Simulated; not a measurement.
**AlBH (quartet): correlated methods under varied settings at angle B1–Al2–H3 = 119.6°**

Aim: run AlBH (quartet) at one geometry under a spread of methods and options, and see what each costs and gives.

Method: the settings change from run to run; program: unnamed code, Gaussian basis.

10 further runs of the same task are left out: 1 for a mislabelled method, 8 that didn't finish, 1 set aside as unsound or not needed.

## Step 1: The system

The geometry derives from a PBE0/def2-TZVP stationary point (not a proven minimum). One angle is set to the value named; bond lengths are kept.

3 atoms, charge 0, spin multiplicity 4.

Atoms are counted from 1 here; the program's logs count them from 0.

Bond lengths: B1–Al2 1.937 Å, Al2–H3 1.577 Å. Angles: B1–Al2–H3 119.6°.

## Step 2: CCSD on ROHF/6-31G

in.yaml reads:

```yaml
crystal:
  periodic: [false, false, false]
  atoms:
    - {symbol: B, position_ang: [0.682259, 0.000000, 1.243051]}
    - {symbol: Al, position_ang: [-0.292091, 0.000000, -0.431049]}
    - {symbol: H, position_ang: [0.501172, 0.000000, -1.794011]}
basis:
  gaussian: {orbitals: 6-31G}
magnetization: {spin_polarized: false, initial_magnetization: 3}
correlation: {method: ccsd, electrons: all}
```

Started as:

```bash
$ dft run in.yaml --threads 1 --pin off --events-out ev --progress --plain --max-ram 2393MiB
```

What it wrote (excerpt; [...] marks lines left out):

```text
Functional definition: HF
  name "HF"
  cite "Fock, Z. Phys. 61, 126 (1930) doi:10.1007/BF01340294"
  parent pbe
[...]
296 factors; integrals over basis functions are off by at most 1.5e-4 eV
[...]
mean field -7264.81988376 eV, -266.9772064564 hartree, gradient 5.4e-6 eV, S^2 3.750000; 6 other end points of the search recorded, 0 dependent functions left out
[...]
determinant -7264.81988376 eV, -266.9772064564 hartree, with singles and doubles -7267.01548365 eV, -267.0578932640 hartree
determinant -7263.76788796 eV, -266.9385463238 hartree, with singles and doubles -7265.51577533 eV, -267.0027799999 hartree
determinant -7262.87935542 eV, -266.9058933551 hartree, with singles and doubles -7265.22470497 eV, -266.9920833615 hartree
determinant -7261.81808693 eV, -266.8668924574 hartree, with singles and doubles -7263.86556162 eV, -266.9421357645 hartree
reference -7264.81988376 eV, -266.9772064564 hartree; 11, 8 occupied and 13, 16 virtual orbitals, 296 factors
second order -1.44913386 eV of doubles, -0.02344759 eV of singles
cycle   1  -2.19466359 eV  change    9.4e-4 eV  update   3.7e-3
[...]
cycle   9  -2.19589858 eV  change    1.5e-5 eV  update   1.2e-5
Total energy: -7267.01578234 eV, -267.0579042407 hartree
```

It took 1.7 s on 1 thread of Arm Neoverse N1, shared host.

From the report: correlation -2.1959 eV; T1 0.040; largest double amplitude 0.10.

## Step 3: HF/6-31G*

in.yaml: that of step 2 with these lines changed.

```diff
@@ -7,4 +7,5 @@
 basis:
-  gaussian: {orbitals: 6-31G}
-magnetization: {spin_polarized: false, initial_magnetization: 3}
-correlation: {method: ccsd, electrons: all}
+  gaussian: {orbitals: "6-31G*"}
+magnetization: {spin_polarized: true, initial_magnetization: 3}
+hamiltonian: {xc: hf}
+output: {orbitals: {seedname: orbitals}}
```

Launched as before.

What it wrote:

```text
Functional definition: HF
  name "HF"
  cite "Fock, Z. Phys. 61, 126 (1930) doi:10.1007/BF01340294"
  parent pbe
  exchange = exact_x
  correlation = 0
336 factors; integrals over basis functions are off by at most 9.5e-4 eV
mean field evaluation 1: about -7264.0588 eV, gradient 7.1e0 eV
mean field evaluation 2: about -7264.0780 eV, gradient 7.1e0 eV
mean field evaluation 4: about -7265.2189 eV, gradient 1.7e0 eV
mean field evaluation 8: about -7265.4309 eV, gradient 4.4e-1 eV
mean field evaluation 16: about -7265.4598 eV, gradient 1.3e-5 eV
mean field evaluation 32: about -7264.6633 eV, gradient 9.6e-1 eV
mean field evaluation 64: about -7264.3669 eV, gradient 1.6e0 eV
mean field evaluation 96: about -7265.4596 eV, gradient 4.1e-2 eV
mean field -7265.45975788 eV, -267.0007213966 hartree, gradient 1.3e-5 eV, S^2 3.774744; 3 other end points of the search recorded, 0 dependent functions left out
reference -7265.45975788 eV, -267.0007213966 hartree; 11, 8 occupied and 25, 28 virtual orbitals, 336 factors
Total energy: -7265.45975788 eV, -267.0007213966 hartree
```

Run time: 0.69 s. Hardware: 1 thread of Arm Neoverse N1, shared host.

From the report: ⟨S²⟩ of the determinant 3.775 (pure quartet: 3.75).

## Step 4: MRCISD+Q(relaxed)(7,6)/6-31G

in.yaml reads:

```yaml
crystal:
  periodic: [false, false, false]
  atoms:
    - {symbol: B, position_ang: [0.682259, 0.000000, 1.243051]}
    - {symbol: Al, position_ang: [-0.292091, 0.000000, -0.431049]}
    - {symbol: H, position_ang: [0.501172, 0.000000, -1.794011]}
basis:
  gaussian: {orbitals: 6-31G}
magnetization: {spin_polarized: false, initial_magnetization: 3}
correlation: {method: fic_mrcisd_q_relaxed, electrons: all, active_space: {window: {electrons: 7, orbitals: 6}}}
```

The command is unchanged.

What it wrote (excerpt; [...] marks lines left out):

```text
Functional definition: HF
  name "HF"
  cite "Fock, Z. Phys. 61, 126 (1930) doi:10.1007/BF01340294"
  parent pbe
[...]
296 factors; integrals over basis functions are off by at most 1.5e-4 eV
[...]
mean field -7264.81988376 eV, -266.9772064564 hartree, gradient 5.4e-6 eV, S^2 3.750000; 4 other end points of the search recorded, 0 dependent functions left out
reference -7264.81988376 eV, -266.9772064564 hartree; 11, 8 occupied and 13, 16 virtual orbitals, 296 factors
state -7265.26753601 eV, -266.9936573730 hartree
contracted CI cycle   1: correlation 0.00000000 eV, 0.0000000000 hartree, residual 8.63e0 eV
contracted CI cycle   2: correlation -1.47726947 eV, -0.0542886516 hartree, residual 2.83e0 eV
contracted CI cycle   3: correlation -1.63003226 eV, -0.0599025808 hartree, residual 1.10e0 eV
contracted CI cycle   4: correlation -1.66907706 eV, -0.0613374505 hartree, residual 8.02e-1 eV
[...]
contracted CI cycle   5: correlation -1.80009536 eV, -0.0661522843 hartree, residual 2.69e-1 eV
contracted CI cycle   6: correlation -1.80246251 eV, -0.0662392753 hartree, residual 1.70e-1 eV
contracted CI cycle   7: correlation -1.80304045 eV, -0.0662605142 hartree, residual 8.01e-2 eV
contracted CI cycle   8: correlation -1.80321241 eV, -0.0662668339 hartree, residual 4.35e-2 eV
contracted CI cycle   9: correlation -1.80324958 eV, -0.0662681997 hartree, residual 1.58e-2 eV
contracted CI cycle  10: correlation -1.80325665 eV, -0.0662684597 hartree, residual 1.00e-2 eV
contracted CI cycle  11: correlation -1.80325910 eV, -0.0662685496 hartree, residual 4.68e-3 eV
contracted CI cycle  12: correlation -1.80325966 eV, -0.0662685701 hartree, residual 2.14e-3 eV
state -7265.16903043 eV, -266.9900373598 hartree; corrected -7267.10623404 eV, -267.0612282795 hartree
state -7265.26753601 eV, -266.9936573730 hartree; corrected -7267.12743580 eV, -267.0620074296 hartree
Total energy: -7267.12743580 eV, -267.0620074296 hartree
```

It took 2.8 s on 1 thread of Arm Neoverse N1, shared host.

From the report: 55 determinants; active occupations 2.00, 1.97, 1.00, 1.00, 1.00, 0.03.

## Step 5: CASSCF(5,8)/def2-mTZVP

in.yaml reads:

```yaml
crystal:
  periodic: [false, false, false]
  atoms:
    - {symbol: B, position_ang: [0.682259, 0.000000, 1.243051]}
    - {symbol: Al, position_ang: [-0.292091, 0.000000, -0.431049]}
    - {symbol: H, position_ang: [0.501172, 0.000000, -1.794011]}
basis:
  gaussian: {orbitals: def2-mTZVP}
magnetization: {spin_polarized: false, initial_magnetization: 3}
correlation: {active_space: {window: {electrons: 5, orbitals: 8}, states: [{multiplicity: 4, weights: [0.5, 0.5, 0.5]}]}}
scf: {lower_state_search: light}
output: {forces: true}
```

The command is unchanged.

What it wrote (excerpt; [...] marks lines left out):

```text
Functional definition: HF
  name "HF"
  cite "Fock, Z. Phys. 61, 126 (1930) doi:10.1007/BF01340294"
  parent pbe
[...]
715 factors; integrals over basis functions are off by at most 2.0e-7 eV
[...]
mean field -7265.93321029 eV, -267.0181204516 hartree, gradient 4.7e-6 eV, S^2 3.750000; 8 other end points of the search recorded, 0 dependent functions left out
reference -7265.93321029 eV, -267.0181204516 hartree; 11, 8 occupied and 33, 36 virtual orbitals, 715 factors
state -7266.97256264 eV, -267.0563159463 hartree
state -7265.65361234 eV, -267.0078454167 hartree
state -7265.42608054 eV, -266.9994837770 hartree
[...]
Total energy: -7266.01741851 eV, -267.0212150467 hartree
Atom 0 at     0.682259     0.000000     1.243051 Å, force     1.206205    -0.000000     2.321583 eV/Å
Atom 1 at    -0.292091     0.000000    -0.431049 Å, force    -1.177745     0.000000    -2.064498 eV/Å
Atom 2 at     0.501172     0.000000    -1.794011 Å, force    -0.028460     0.000000    -0.257084 eV/Å
Dipole moment:    -0.198997     0.000000     0.001298 e Å
```

It took 12 s on 1 thread of Arm Neoverse N1, shared host.

From the report: 560 determinants; active occupations (of the averaged states) 1.93, 0.99, 0.69, 0.67, 0.66, 0.02, 0.01, 0.01.

## Step 6: CCSDT on UHF/6-31G

in.yaml reads:

```yaml
crystal:
  periodic: [false, false, false]
  atoms:
    - {symbol: B, position_ang: [0.682259, 0.000000, 1.243051]}
    - {symbol: Al, position_ang: [-0.292091, 0.000000, -0.431049]}
    - {symbol: H, position_ang: [0.501172, 0.000000, -1.794011]}
basis:
  gaussian: {orbitals: 6-31G}
magnetization: {spin_polarized: true, initial_magnetization: 3}
correlation: {method: ccsdt, electrons: all}
scf: {lower_state_search: off}
output: {forces: true}
```

Launched as before.

What it wrote (excerpt; [...] marks lines left out):

```text
Functional definition: HF
  name "HF"
  cite "Fock, Z. Phys. 61, 126 (1930) doi:10.1007/BF01340294"
  parent pbe
[...]
508 factors; integrals over basis functions are off by at most 1.4e-7 eV
[...]
mean field -7264.87454665 eV, -266.9792152806 hartree, gradient 1.5e-6 eV, S^2 3.764492; 0 other end points of the search recorded, 0 dependent functions left out
reference -7264.87454665 eV, -266.9792152806 hartree; 11, 8 occupied and 13, 16 virtual orbitals, 508 factors
second order -1.44329546 eV of doubles, -0.00000000 eV of singles
cycle   1  -1.79926206 eV  change   -3.6e-1 eV  update   7.6e-2
[...]
cycle  22  -2.23315660 eV  change   -2.6e-7 eV  update   3.0e-7
[...]
Total energy: -7267.10770325 eV, -267.0612822718 hartree
Atom 0 at     0.682259     0.000000     1.243051 Å, force     0.587470    -0.000000     1.784475 eV/Å
Atom 1 at    -0.292091     0.000000    -0.431049 Å, force    -0.525542     0.000000    -0.938835 eV/Å
Atom 2 at     0.501172     0.000000    -1.794011 Å, force    -0.061927    -0.000000    -0.845640 eV/Å
Dipole moment:    -0.171144    -0.000000    -0.133344 e Å
Checks for a lower state left out: starts, cluster_reference, orbital_swaps, neighbouring_geometries, increment
```

Run time: 79 s. Hardware: 1 thread of Arm Neoverse N1, shared host; peak memory 0.63 GiB.

From the report: ⟨S²⟩ of the determinant 3.764 (pure quartet: 3.75); correlation -2.2332 eV; T1 0.036; largest double amplitude 0.11.

## Step 7: All runs side by side

```
                                          level  correlated  functions  energy (eV)    time
                             CCSD on ROHF/6-31G         all         24   -7267.0158   1.7 s
                                      HF/6-31G*                     36   -7265.4598  0.69 s
                   MRCISD+Q(relaxed)(7,6)/6-31G         all         24   -7267.1274   2.8 s
CASSCF(5,8)/def2-mTZVP (mean of several states)                     44   -7266.0174    12 s
                             CCSDT on UHF/6-31G         all         24   -7267.1077    79 s
```

## Step 8: Summary of results

| quantity | value |
| --- | --- |
| runs | 5 |
| quickest | HF/6-31G*, 0.69 s |
| slowest | CCSDT on UHF/6-31G, 79 s |

**Reading.** Total energies in different bases, with other cores or another treatment of relativity can't be set against each other. CCSDT on UHF/6-31G took 115 times as long as HF/6-31G*; the jobs differ in more than the method.
